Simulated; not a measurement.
# BeF (doublet): PBE, BLYP, r2SCAN, B97M-V, PBE0, B3LYP, wB97M-V, B2PLYP over vertical spin and charge gaps, def2-QZVPP, part 2 of 3

Gaussian basis; def2-QZVPP, all electrons in the functionals, frozen cores in the correlation of double hybrids and RPA.

### Step 14. B97M-V, charge 0, doublet

in.yaml reads:

```yaml
crystal:
  periodic: [false, false, false]
  atoms:
    - {symbol: F, position_ang: [0.000000, 0.000000, 0.000000]}
    - {symbol: Be, position_ang: [0.000000, 0.000000, 1.370100]}
basis:
  gaussian: {orbitals: "def2-QZVPP.json"}
magnetization: {spin_polarized: true, initial_magnetization: 1}
hamiltonian: {xc: {name: B97M-V}}
```

Command:

```bash
dft run in.yaml --threads 1 --pin off --events-out ev --progress --plain --max-ram 2393MiB
```

Standard output (excerpt; [...] marks lines left out):

```text
Functional definition: B97M-V
  name "B97M-V"
  cite "Mardirossian & Head-Gordon, J. Chem. Phys. 142, 074111 (2015) doi:10.1063/1.4907719"
  cite "Becke, J. Chem. Phys. 107, 8554 (1997) doi:10.1063/1.475007"
  cite "Vydrov & Van Voorhis, J. Chem. Phys. 133, 244103 (2010) doi:10.1063/1.3521275"
  # Of w^i u^j: cxij and so on, Table III.
[...]
  gx(w, u) = cx00 + cx01*u + cx02*u^2 + (cx10 + cx11*u)*w
[...]
  gos(w, u) = cos00 + cos01*u + cos03*u^3 + cos10*w + cos32*w^3*u^2
[...]
      + integral(e_c_pw_mod_opposite_spin*gos(b97_w_opposite, b97_u_opposite)) + vv10(b, c)
351 factors; their error is unknown
[...]
mean field -3119.59113396 eV, -114.6428596383 hartree, gradient 3.8e-5 eV, S^2 0.752217; 0 other end points of the search recorded, 0 dependent functions left out
reference -3119.59118778 eV, -114.6428616161 hartree; 7, 6 occupied and 86, 87 virtual orbitals, 351 factors
Total energy: -3119.59118778 eV, -114.6428616161 hartree
```

Run time: 3.2 s. Hardware: 1 thread of Arm Neoverse V2, shared host.

From the report: ⟨S²⟩ of the determinant 0.752 (pure doublet: 0.75).

### Step 15. B97M-V, charge 0, quartet

in.yaml: that of step 14 with these lines changed.

```diff
@@ -7,3 +7,3 @@
   gaussian: {orbitals: "def2-QZVPP.json"}
-magnetization: {spin_polarized: true, initial_magnetization: 1}
+magnetization: {spin_polarized: true, initial_magnetization: 3}
 hamiltonian: {xc: {name: B97M-V}}
```

The command is unchanged.

Standard output (excerpt; [...] marks lines left out):

```text
Functional definition: B97M-V
  name "B97M-V"
  cite "Mardirossian & Head-Gordon, J. Chem. Phys. 142, 074111 (2015) doi:10.1063/1.4907719"
  cite "Becke, J. Chem. Phys. 107, 8554 (1997) doi:10.1063/1.475007"
  cite "Vydrov & Van Voorhis, J. Chem. Phys. 133, 244103 (2010) doi:10.1063/1.3521275"
  # Of w^i u^j: cxij and so on, Table III.
[...]
  gx(w, u) = cx00 + cx01*u + cx02*u^2 + (cx10 + cx11*u)*w
[...]
  gos(w, u) = cos00 + cos01*u + cos03*u^3 + cos10*w + cos32*w^3*u^2
[...]
      + integral(e_c_pw_mod_opposite_spin*gos(b97_w_opposite, b97_u_opposite)) + vv10(b, c)
351 factors; their error is unknown
[...]
mean field -3109.69466849 eV, -114.2791712401 hartree, gradient 4.8e-6 eV, S^2 3.752659; 5 other end points of the search recorded, 0 dependent functions left out
reference -3109.69472194 eV, -114.2791732047 hartree; 8, 5 occupied and 85, 88 virtual orbitals, 351 factors
Total energy: -3109.69472194 eV, -114.2791732047 hartree
```

Run time: 12 s. Hardware: 1 thread of Arm Neoverse V2, shared host.

From the report: ⟨S²⟩ of the determinant 3.753 (pure quartet: 3.75).

From charge 0, doublet: +9.896 eV.

### Step 16. B97M-V, charge 1, singlet

in.yaml: that of step 15 with these lines changed.

```diff
@@ -7,3 +7,3 @@
   gaussian: {orbitals: "def2-QZVPP.json"}
-magnetization: {spin_polarized: true, initial_magnetization: 3}
+total_charge: 1
 hamiltonian: {xc: {name: B97M-V}}
```

The command is unchanged.

Standard output (excerpt; [...] marks lines left out):

```text
Functional definition: B97M-V
  name "B97M-V"
  cite "Mardirossian & Head-Gordon, J. Chem. Phys. 142, 074111 (2015) doi:10.1063/1.4907719"
  cite "Becke, J. Chem. Phys. 107, 8554 (1997) doi:10.1063/1.475007"
  cite "Vydrov & Van Voorhis, J. Chem. Phys. 133, 244103 (2010) doi:10.1063/1.3521275"
  # Of w^i u^j: cxij and so on, Table III.
[...]
  gx(w, u) = cx00 + cx01*u + cx02*u^2 + (cx10 + cx11*u)*w
[...]
  gos(w, u) = cos00 + cos01*u + cos03*u^3 + cos10*w + cos32*w^3*u^2
[...]
      + integral(e_c_pw_mod_opposite_spin*gos(b97_w_opposite, b97_u_opposite)) + vv10(b, c)
351 factors; their error is unknown
[...]
mean field -3110.67469236 eV, -114.3151864533 hartree, gradient 4.7e-5 eV, S^2 0.000000; 0 other end points of the search recorded, 0 dependent functions left out
reference -3110.67472565 eV, -114.3151876765 hartree; 6, 6 occupied and 87, 87 virtual orbitals, 351 factors
Total energy: -3110.67472565 eV, -114.3151876765 hartree
```

Run time: 1.4 s. Hardware: 1 thread of Arm Neoverse V2, shared host.

From charge 0, doublet: +8.916 eV.

### Step 17. B97M-V, charge 1, triplet

in.yaml: that of step 16 with these lines changed.

```diff
@@ -8,2 +8,3 @@
 total_charge: 1
+magnetization: {spin_polarized: true, initial_magnetization: 2}
 hamiltonian: {xc: {name: B97M-V}}
```

The command is unchanged.

Standard output (excerpt; [...] marks lines left out):

```text
Functional definition: B97M-V
  name "B97M-V"
  cite "Mardirossian & Head-Gordon, J. Chem. Phys. 142, 074111 (2015) doi:10.1063/1.4907719"
  cite "Becke, J. Chem. Phys. 107, 8554 (1997) doi:10.1063/1.475007"
  cite "Vydrov & Van Voorhis, J. Chem. Phys. 133, 244103 (2010) doi:10.1063/1.3521275"
  # Of w^i u^j: cxij and so on, Table III.
[...]
  gx(w, u) = cx00 + cx01*u + cx02*u^2 + (cx10 + cx11*u)*w
[...]
  gos(w, u) = cos00 + cos01*u + cos03*u^3 + cos10*w + cos32*w^3*u^2
[...]
      + integral(e_c_pw_mod_opposite_spin*gos(b97_w_opposite, b97_u_opposite)) + vv10(b, c)
351 factors; their error is unknown
[...]
mean field -3104.15495670 eV, -114.0755905871 hartree, gradient 3.6e-5 eV, S^2 2.002379; 1 other end points of the search recorded, 0 dependent functions left out
reference -3104.15501901 eV, -114.0755928769 hartree; 7, 5 occupied and 86, 88 virtual orbitals, 351 factors
Total energy: -3104.15501901 eV, -114.0755928769 hartree
```

Wall time 3.4 s (1 thread of Arm Neoverse V2, shared host).

From the report: ⟨S²⟩ of the determinant 2.002 (pure triplet: 2.00).

From charge 0, doublet: +15.436 eV.

### Step 18. PBE0, charge 0, doublet

in.yaml reads:

```yaml
crystal:
  periodic: [false, false, false]
  atoms:
    - {symbol: F, position_ang: [0.000000, 0.000000, 0.000000]}
    - {symbol: Be, position_ang: [0.000000, 0.000000, 1.370100]}
basis:
  gaussian: {orbitals: "def2-QZVPP.json"}
magnetization: {spin_polarized: true, initial_magnetization: 1}
hamiltonian: {xc: {name: PBE0}}
output: {orbitals: {seedname: orbitals}}
```

The command is unchanged.

Standard output (excerpt; [...] marks lines left out):

```text
Functional definition: PBE0
  name "PBE0"
  cite "Adamo & Barone, J. Chem. Phys. 110, 6158 (1999) doi:10.1063/1.478522"
  cite "Perdew, Burke & Ernzerhof, Phys. Rev. Lett. 77, 3865 (1996) doi:10.1103/PhysRevLett.77.3865"
  parent pbe
[...]
351 factors; their error is unknown
[...]
mean field -3116.84114315 eV, -114.5417993399 hartree, gradient 1.2e-5 eV, S^2 0.750837; 0 other end points of the search recorded, 0 dependent functions left out
reference -3116.84117286 eV, -114.5418004319 hartree; 7, 6 occupied and 86, 87 virtual orbitals, 351 factors
Total energy: -3116.84117286 eV, -114.5418004319 hartree
```

It took 0.9 s on 1 thread of Arm Neoverse V2, shared host.

From the report: ⟨S²⟩ of the determinant 0.751 (pure doublet: 0.75).

### Step 19. PBE0, charge 0, quartet

in.yaml: that of step 18 with these lines changed.

```diff
@@ -7,3 +7,3 @@
   gaussian: {orbitals: "def2-QZVPP.json"}
-magnetization: {spin_polarized: true, initial_magnetization: 1}
+magnetization: {spin_polarized: true, initial_magnetization: 3}
 hamiltonian: {xc: {name: PBE0}}
```

The command is unchanged.

Standard output (excerpt; [...] marks lines left out):

```text
Functional definition: PBE0
  name "PBE0"
  cite "Adamo & Barone, J. Chem. Phys. 110, 6158 (1999) doi:10.1063/1.478522"
  cite "Perdew, Burke & Ernzerhof, Phys. Rev. Lett. 77, 3865 (1996) doi:10.1103/PhysRevLett.77.3865"
  parent pbe
[...]
351 factors; their error is unknown
[...]
mean field -3107.13249703 eV, -114.1850131756 hartree, gradient 2.1e-5 eV, S^2 3.751724; 2 other end points of the search recorded, 0 dependent functions left out
reference -3107.13252732 eV, -114.1850142890 hartree; 8, 5 occupied and 85, 88 virtual orbitals, 351 factors
Total energy: -3107.13252732 eV, -114.1850142890 hartree
```

Wall time 2 s (1 thread of Arm Neoverse V2, shared host).

From the report: ⟨S²⟩ of the determinant 3.752 (pure quartet: 3.75).

From charge 0, doublet: +9.709 eV.

### Step 20. PBE0, charge 1, singlet

in.yaml: that of step 19 with these lines changed.

```diff
@@ -7,3 +7,3 @@
   gaussian: {orbitals: "def2-QZVPP.json"}
-magnetization: {spin_polarized: true, initial_magnetization: 3}
+total_charge: 1
 hamiltonian: {xc: {name: PBE0}}
```

Same command.

Standard output (excerpt; [...] marks lines left out):

```text
Functional definition: PBE0
  name "PBE0"
  cite "Adamo & Barone, J. Chem. Phys. 110, 6158 (1999) doi:10.1063/1.478522"
  cite "Perdew, Burke & Ernzerhof, Phys. Rev. Lett. 77, 3865 (1996) doi:10.1103/PhysRevLett.77.3865"
  parent pbe
[...]
351 factors; their error is unknown
[...]
mean field -3107.65469986 eV, -114.2042037757 hartree, gradient 4.1e-5 eV, S^2 0.000000; 0 other end points of the search recorded, 0 dependent functions left out
reference -3107.65471675 eV, -114.2042043964 hartree; 6, 6 occupied and 87, 87 virtual orbitals, 351 factors
Total energy: -3107.65471675 eV, -114.2042043964 hartree
```

Wall time 0.51 s (1 thread of Arm Neoverse V2, shared host).

From charge 0, doublet: +9.186 eV.

### Step 21. PBE0, charge 1, triplet

in.yaml: that of step 20 with these lines changed.

```diff
@@ -8,2 +8,3 @@
 total_charge: 1
+magnetization: {spin_polarized: true, initial_magnetization: 2}
 hamiltonian: {xc: {name: PBE0}}
```

Same command.

Standard output (excerpt; [...] marks lines left out):

```text
Functional definition: PBE0
  name "PBE0"
  cite "Adamo & Barone, J. Chem. Phys. 110, 6158 (1999) doi:10.1063/1.478522"
  cite "Perdew, Burke & Ernzerhof, Phys. Rev. Lett. 77, 3865 (1996) doi:10.1103/PhysRevLett.77.3865"
  parent pbe
[...]
351 factors; their error is unknown
[...]
mean field -3101.31255514 eV, -113.9711342564 hartree, gradient 2.4e-5 eV, S^2 2.001596; 1 other end points of the search recorded, 0 dependent functions left out
reference -3101.31258639 eV, -113.9711354046 hartree; 7, 5 occupied and 86, 88 virtual orbitals, 351 factors
Total energy: -3101.31258639 eV, -113.9711354046 hartree
```

Wall time 1.1 s (1 thread of Arm Neoverse V2, shared host).

From the report: ⟨S²⟩ of the determinant 2.002 (pure triplet: 2.00).

From charge 0, doublet: +15.529 eV.

### Step 22. B3LYP, charge 0, doublet

in.yaml reads:

```yaml
crystal:
  periodic: [false, false, false]
  atoms:
    - {symbol: F, position_ang: [0.000000, 0.000000, 0.000000]}
    - {symbol: Be, position_ang: [0.000000, 0.000000, 1.370100]}
basis:
  gaussian: {orbitals: "def2-QZVPP.json"}
magnetization: {spin_polarized: true, initial_magnetization: 1}
hamiltonian: {xc: {name: B3LYP}}
```

Same command.

Standard output (excerpt; [...] marks lines left out):

```text
Functional definition: B3LYP
  name "B3LYP"
  cite "Stephens, Devlin, Chabalowski & Frisch, J. Phys. Chem. 98, 11623 (1994) doi:10.1021/j100096a001"
  cite "Becke, Phys. Rev. A 38, 3098 (1988) doi:10.1103/PhysRevA.38.3098"
  cite "Lee, Yang & Parr, Phys. Rev. B 37, 785 (1988) doi:10.1103/PhysRevB.37.785"
  cite "Vosko, Wilk & Nusair, Can. J. Phys. 58, 1200 (1980) doi:10.1139/p80-159"
[...]
351 factors; their error is unknown
[...]
mean field -3120.44678094 eV, -114.6743040846 hartree, gradient 1.6e-5 eV, S^2 0.750462; 0 other end points of the search recorded, 0 dependent functions left out
reference -3120.44696491 eV, -114.6743108455 hartree; 7, 6 occupied and 86, 87 virtual orbitals, 351 factors
Total energy: -3120.44696491 eV, -114.6743108455 hartree
```

It took 1.1 s on 1 thread of Arm Neoverse V2, shared host.

From the report: ⟨S²⟩ of the determinant 0.750 (pure doublet: 0.75).

### Step 23. B3LYP, charge 0, quartet

in.yaml: that of step 22 with these lines changed.

```diff
@@ -7,3 +7,3 @@
   gaussian: {orbitals: "def2-QZVPP.json"}
-magnetization: {spin_polarized: true, initial_magnetization: 1}
+magnetization: {spin_polarized: true, initial_magnetization: 3}
 hamiltonian: {xc: {name: B3LYP}}
```

Launched as before.

Standard output (excerpt; [...] marks lines left out):

```text
Functional definition: B3LYP
  name "B3LYP"
  cite "Stephens, Devlin, Chabalowski & Frisch, J. Phys. Chem. 98, 11623 (1994) doi:10.1021/j100096a001"
  cite "Becke, Phys. Rev. A 38, 3098 (1988) doi:10.1103/PhysRevA.38.3098"
  cite "Lee, Yang & Parr, Phys. Rev. B 37, 785 (1988) doi:10.1103/PhysRevB.37.785"
  cite "Vosko, Wilk & Nusair, Can. J. Phys. 58, 1200 (1980) doi:10.1139/p80-159"
[...]
351 factors; their error is unknown
[...]
mean field -3110.47390609 eV, -114.3078076938 hartree, gradient 2.5e-5 eV, S^2 3.751643; 2 other end points of the search recorded, 0 dependent functions left out
reference -3110.47410334 eV, -114.3078149425 hartree; 8, 5 occupied and 85, 88 virtual orbitals, 351 factors
Total energy: -3110.47410334 eV, -114.3078149425 hartree
```

Run time: 1.6 s. Hardware: 1 thread of Arm Neoverse V2, shared host.

From the report: ⟨S²⟩ of the determinant 3.752 (pure quartet: 3.75).

From charge 0, doublet: +9.973 eV.

### Step 24. B3LYP, charge 1, singlet

in.yaml: that of step 23 with these lines changed.

```diff
@@ -7,3 +7,3 @@
   gaussian: {orbitals: "def2-QZVPP.json"}
-magnetization: {spin_polarized: true, initial_magnetization: 3}
+total_charge: 1
 hamiltonian: {xc: {name: B3LYP}}
```

Launched as before.

Standard output (excerpt; [...] marks lines left out):

```text
Functional definition: B3LYP
  name "B3LYP"
  cite "Stephens, Devlin, Chabalowski & Frisch, J. Phys. Chem. 98, 11623 (1994) doi:10.1021/j100096a001"
  cite "Becke, Phys. Rev. A 38, 3098 (1988) doi:10.1103/PhysRevA.38.3098"
  cite "Lee, Yang & Parr, Phys. Rev. B 37, 785 (1988) doi:10.1103/PhysRevB.37.785"
  cite "Vosko, Wilk & Nusair, Can. J. Phys. 58, 1200 (1980) doi:10.1139/p80-159"
[...]
351 factors; their error is unknown
[...]
mean field -3111.19608069 eV, -114.3343471208 hartree, gradient 9.5e-6 eV, S^2 0.000000; 0 other end points of the search recorded, 0 dependent functions left out
reference -3111.19622323 eV, -114.3343523593 hartree; 6, 6 occupied and 87, 87 virtual orbitals, 351 factors
Total energy: -3111.19622323 eV, -114.3343523593 hartree
```

Wall time 0.63 s (1 thread of Arm Neoverse V2, shared host).

From charge 0, doublet: +9.251 eV.

### Step 25. B3LYP, charge 1, triplet

in.yaml: that of step 24 with these lines changed.

```diff
@@ -8,2 +8,3 @@
 total_charge: 1
+magnetization: {spin_polarized: true, initial_magnetization: 2}
 hamiltonian: {xc: {name: B3LYP}}
```

The command is unchanged.

Standard output (excerpt; [...] marks lines left out):

```text
Functional definition: B3LYP
  name "B3LYP"
  cite "Stephens, Devlin, Chabalowski & Frisch, J. Phys. Chem. 98, 11623 (1994) doi:10.1021/j100096a001"
  cite "Becke, Phys. Rev. A 38, 3098 (1988) doi:10.1103/PhysRevA.38.3098"
  cite "Lee, Yang & Parr, Phys. Rev. B 37, 785 (1988) doi:10.1103/PhysRevB.37.785"
  cite "Vosko, Wilk & Nusair, Can. J. Phys. 58, 1200 (1980) doi:10.1139/p80-159"
[...]
351 factors; their error is unknown
[...]
mean field -3104.71272350 eV, -114.0960881389 hartree, gradient 1.8e-5 eV, S^2 2.001494; 1 other end points of the search recorded, 0 dependent functions left out
reference -3104.71291066 eV, -114.0960950167 hartree; 7, 5 occupied and 86, 88 virtual orbitals, 351 factors
Total energy: -3104.71291066 eV, -114.0960950167 hartree
```

It took 1.2 s on 1 thread of Arm Neoverse V2, shared host.

From the report: ⟨S²⟩ of the determinant 2.001 (pure triplet: 2.00).

From charge 0, doublet: +15.734 eV.

(Continued in part 3 of 3.)
